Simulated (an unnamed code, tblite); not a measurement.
**Tetradymite Bi₂Se₃, band gap**

Reference value: 0.3 eV (measured, temperature not stated, no zero-point or thermal correction; as tabulated in Park and Ryu (2016), arXiv:1610.06451).

```csv
level (code),value (eV),cell (Å³/atom)
GFN1-xTB (tblite),0.15,25.63
GFN2-xTB (tblite),2.28,29.52
LDA+SOC (unnamed code),0.24 (indirect),28.38
PBE+SOC (unnamed code),0.24 (indirect),28.38
PBEsol+SOC (unnamed code),0.24 (indirect),28.38
r²SCAN+SOC (unnamed code),?,28.38
HSE06+SOC (unnamed code),0.15 (direct),28.38
```

Problem. Complete the blanks.

Solution. 
- r²SCAN+SOC (unnamed code), value (eV): 0.21 (direct)

Differences against the reference: GFN1-xTB -0.15 eV, GFN2-xTB +1.98 eV, LDA+SOC -0.06 eV, PBE+SOC -0.06 eV, PBEsol+SOC -0.06 eV, r²SCAN+SOC -0.09 eV, HSE06+SOC -0.15 eV.

Leaving aside GFN1-xTB (doubt noted below), GFN2-xTB (doubt noted below): Any of these levels can be the nearest once the reference is moved by up to 0.15 eV (a margin picked here for doubts on the reference and the settings, and for temperature and zero-point motion) and values within 0.03 eV count as equal.

Spin–orbit coupling inverts the bands of Bi₂Se₃ at Γ, so the usual rule that semilocal gaps run low and hybrids widen them need not hold here: a hybrid can weaken the inversion and so shrink the gap. All computed gaps are for a static lattice, while measured ones hold electron–phonon shifts unless said otherwise. Levels without +SOC have no spin–orbit coupling; where heavier elements are present it shifts gaps, mostly down, and can invert bands.  GFN1-xTB, GFN2-xTB: the gap is read on the k mesh or supercell of the run alone and can be too large. GFN1-xTB, GFN2-xTB: the method was fitted mainly to molecules. Values are at the measured cell; GFN1-xTB at the level's own equilibrium cell; GFN2-xTB at the level's own relaxed cell. Cutoffs differ between the levels, and the k mesh is 6×6×6 for HSE06+SOC but 10×10×10 for the other +SOC levels. The unnamed code's density-functional and Hartree–Fock values are scalar-relativistic unless marked +SOC, with PAW data made under PBE.

Differences are worked out from the printed values.
